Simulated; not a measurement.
GeS (Pnma, No. 62)

The numbers are results of r²SCAN-D4 (plane waves, PAW), not measurements.

Settings: plane-wave cutoff 560 eV, 16×14×6 k mesh (along the axes of the cell as run), Fermi–Dirac smearing 0.05 eV, scalar-relativistic PAW data made under PBE.

Cell (relaxed at this level):

Space group Pnma (No. 62); a = 10.616 Å, b = 3.597 Å, c = 4.451 Å, α = β = γ = 90.00°

```tsv
atom	site	symmetry	x	y	z
Ge	4c	.m.	0.3747	0.2500	0.3680
S	4c	.m.	0.1530	0.2500	0.5104
```

```yaml
bulk modulus B0: 23.5 GPa
band_gap: 1.32 eV (on the SCF k mesh)
```

Measured, for comparison: band gap 1.65 eV (room temperature, not corrected to a static lattice, our sources range from 1.58 to 1.65; as tabulated in Setten et al. (2017), arXiv:1709.07349).

Note: the bulk modulus comes from volumes at which shape and atoms were relaxed.

Spin–orbit coupling is not included.

Static lattice: no zero-point or thermal effects.

The program is a quantum-chemistry and plane-wave code.
